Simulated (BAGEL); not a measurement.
# CH2ClF (chlorofluoromethane) at HF/6-31G(d) (density fitting with cc-pvqz-jkfit, spherical functions)

What is the vertical electron affinity of CH2ClF (chlorofluoromethane) at HF/6-31G* (density fitting with cc-pvqz-jkfit, spherical functions)? 

Program for the calculation: BAGEL 1.2.2.

2 further runs of the same task are left out: 2 set aside as unsound or not needed. Runs told in other sessions of the task aren't counted.

**What was measured.**

NIST CCCBDB quotes, for the gas: dipole moment 1.82 D.

The runs below are set against these values where they give the same quantity.

## (1) The structure to begin with

CH2ClF: 5 atoms, total charge 0, spin state singlet. As SMILES, `FCCl`. Geometry: relaxed at PBE0-D4/def2-TZVP.

Bond lengths: F1–C2 1.355 Å, C2–Cl3 1.766 Å, C2–H4 1.089 Å, C2–H5 1.089 Å. Angles: F1–C2–Cl3 110.5°, F1–C2–H4 109.3°, F1–C2–H5 109.3°, Cl3–C2–H4 107.8°, Cl3–C2–H5 107.8°, H4–C2–H5 112.3°.

## (2) The energy at HF/6-31G(d) (density fitting with cc-pvqz-jkfit, spherical functions)

Contents of job.json:

```json
{ "bagel" : [

{
  "title" : "molecule",
  "basis" : "6-31gs.json",
  "df_basis" : "cc-pvqz-jkfit",
  "angstrom" : true,
  "geometry" : [
    { "atom" : "F", "xyz" : [      -0.970450,       0.560520,       0.766500 ] },
    { "atom" : "C", "xyz" : [       0.083560,       0.089320,       0.058070 ] },
    { "atom" : "Cl", "xyz" : [      -0.422970,      -1.232890,      -0.998060 ] },
    { "atom" : "H", "xyz" : [       0.832130,      -0.302600,       0.745580 ] },
    { "atom" : "H", "xyz" : [       0.477720,       0.885670,      -0.572080 ] }
  ]
},

{
  "title" : "hf"
},

{
  "title" : "print",
  "file" : "orbitals.molden",
  "orbitals" : true
}

]}
```

The basis set 6-31G* is read from a file made from the Basis Set Exchange's data (not shown).

The run is started by

```console
$ BAGEL_NUM_THREADS=1 BAGEL job.json > job.out
```

What it wrote:

```text
* using 1 threads per process

  ===============================================================
  ===============================================================

  *** Geometry ***

  { "atom" : "F", "xyz" : [     -1.833885,      1.059229,      1.448475 ] },
  { "atom" : "C", "xyz" : [      0.157906,      0.168790,      0.109736 ] },
  { "atom" : "Cl", "xyz" : [     -0.799297,     -2.329824,     -1.886060 ] },
  { "atom" : "H", "xyz" : [      1.572498,     -0.571831,      1.408942 ] },
  { "atom" : "H", "xyz" : [      0.902760,      1.673674,     -1.081075 ] },

  Number of auxiliary basis functions:      462

  Since a DF basis is specified, we compute 2- and 3-index integrals:
    o Being stored without compression. Storage requirement is 0.009 GB

  Number of basis functions:       50
  Number of electrons      :       34

    * METHOD: MOLECULE                             0.17

  *** RHF ***

  === Nuclear Repulsion ===
   101.6698891955

      * DIIS with orbital gradients will be used.

  === RHF iteration (6-31gs.json) ===
      0       -597.83302217          0.02217565           0.03
      1       -597.90140990          0.01363016           0.02
      2       -597.93209828          0.00164528           0.02
      3       -597.93297217          0.00027378           0.02
      4       -597.93301257          0.00010282           0.02
      5       -597.93301846          0.00002497           0.02
      6       -597.93301877          0.00000887           0.02
      7       -597.93301880          0.00000212           0.02
      8       -597.93301880          0.00000053           0.03
      9       -597.93301880          0.00000027           0.02
     10       -597.93301880          0.00000007           0.02
     11       -597.93301880          0.00000002           0.03
     12       -597.93301880          0.00000001           0.02
    * SCF iteration converged.

    * Permanent dipole moment:
           (   -0.775903,    -0.305365,    -0.066682) a.u.

    * METHOD: HF                                   0.41

    * METHOD: PRINT                                0.01

  ===============================================================
```

It took 0.73 s on 1 thread of Arm Neoverse V1, shared host.

## (3) The doublet anion

Contents of input.json:

```json
{ "bagel" : [

{
  "title" : "molecule",
  "basis" : "6-31gs.json",
  "df_basis" : "cc-pvqz-jkfit",
  "angstrom" : true,
  "geometry" : [
    { "atom" : "F", "xyz" : [      -0.970450,       0.560520,       0.766500 ] },
    { "atom" : "C", "xyz" : [       0.083560,       0.089320,       0.058070 ] },
    { "atom" : "Cl", "xyz" : [      -0.422970,      -1.232890,      -0.998060 ] },
    { "atom" : "H", "xyz" : [       0.832130,      -0.302600,       0.745580 ] },
    { "atom" : "H", "xyz" : [       0.477720,       0.885670,      -0.572080 ] }
  ]
},

{ "title" : "uhf", "charge" : -1, "nopen" : 1 },

{ "title" : "print", "file" : "orbitals.molden", "orbitals" : true }

]}
```

The basis set 6-31G* is read from a file made from the Basis Set Exchange's data (not shown).

The run is started by

```console
$ BAGEL_NUM_THREADS=1 BAGEL input.json > input.out
```

What it wrote:

```text
* using 1 threads per process

  ===============================================================
  ===============================================================

  *** Geometry ***

  { "atom" : "F", "xyz" : [     -1.833885,      1.059229,      1.448475 ] },
  { "atom" : "C", "xyz" : [      0.157906,      0.168790,      0.109736 ] },
  { "atom" : "Cl", "xyz" : [     -0.799297,     -2.329824,     -1.886060 ] },
  { "atom" : "H", "xyz" : [      1.572498,     -0.571831,      1.408942 ] },
  { "atom" : "H", "xyz" : [      0.902760,      1.673674,     -1.081075 ] },

  Number of auxiliary basis functions:      462

  Since a DF basis is specified, we compute 2- and 3-index integrals:
    o Being stored without compression. Storage requirement is 0.009 GB

  Number of basis functions:       50
  Number of electrons      :       34

    * METHOD: MOLECULE                             0.17

  *** Open-shell HF ***

  === Nuclear Repulsion ===
   101.6698891955

      * DIIS with orbital gradients will be used.

  === UHF iteration (6-31gs.json) ===
      0       -597.65748449          0.03934332           0.05
      1       -597.74910526          0.02175061           0.05
      2       -597.76845860          0.01193968           0.05
      3       -597.77606019          0.00125183           0.05
      4       -597.77671074          0.00062109           0.05
      5       -597.77698765          0.00035298           0.05
      6       -597.77719833          0.00014594           0.05
      7       -597.77723041          0.00007309           0.06
      8       -597.77723604          0.00003977           0.05
      9       -597.77723787          0.00002031           0.05
     10       -597.77723837          0.00001176           0.05
     11       -597.77723873          0.00000774           0.05
     12       -597.77723897          0.00000263           0.05
     13       -597.77723899          0.00000128           0.05
     14       -597.77723900          0.00000063           0.05
     15       -597.77723900          0.00000026           0.05
     16       -597.77723900          0.00000014           0.05
     17       -597.77723900          0.00000007           0.05
     18       -597.77723900          0.00000004           0.05
     19       -597.77723900          0.00000002           0.05
     20       -597.77723900          0.00000001           0.05
     21       -597.77723900          0.00000001           0.05
    * SCF iteration converged.

    * S^2 (UHF) is 0.7589

    * Permanent dipole moment:
           (   -0.267181,    -0.718461,    -0.576045) a.u.

    * METHOD: UHF                                  1.24

    * METHOD: PRINT                                0.01

  ===============================================================
```

Run time: 1.6 s. Hardware: 1 thread of Arm Neoverse V1, shared host.

## (4) Results

Level: HF/6-31G* (density fitting with cc-pvqz-jkfit, spherical functions).

```
                                         quantity          value
                     singlet CH2ClF: total energy  -597.93302 Eh
                    singlet CH2ClF: dipole moment         2.13 D
                      singlet CH2ClF: HOMO energy      -12.31 eV
                      singlet CH2ClF: LUMO energy        5.14 eV
                    singlet CH2ClF: HOMO–LUMO gap       17.45 eV
                      doublet anion: total energy  -597.77724 Eh
                              doublet anion: ⟨S²⟩          0.759
vertical electron affinity (to the doublet anion)      -4.239 eV
```

What this shows: The anion lies 4.24 eV (98 kcal/mol) above the neutral: the electron isn't bound at this level, and such a value depends on the basis. Without diffuse functions anions come out too high. Hartree–Fock misses the correlation that binds many anions. At HF/6-31G*: Experiment gives 1.82 D for the dipole moment (NIST CCCBDB), so the computed value is 0.31 D (17 %) too high.
